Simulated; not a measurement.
### Question
C (diamond, space group No. 227) is relaxed with the unnamed program at the LDA level (PAW). What lattice parameters of the conventional cell result?

### Answer
a = 3.532 Å.

### Question
Is it a metal or does it have a gap at this level?

### Answer
A gap of 4.17 eV, indirect.

Measured, for comparison: gap (eV) 5.48 [0 K or low temperature; as given in arXiv:1206.3780] against 4.17; a (Å) 3.553 [static lattice; 0 K; as given in Daniel Mejia-Rodriguez, S. B. Trickey, Physical review. B. (2018), arXiv:1807.09216] against 3.532. The calculation is for a static lattice.

Space group Fd-3m (diamond). The cell was relaxed with LDA under the symmetry of its start.

Potentials: the later of the program's two PAW sets.
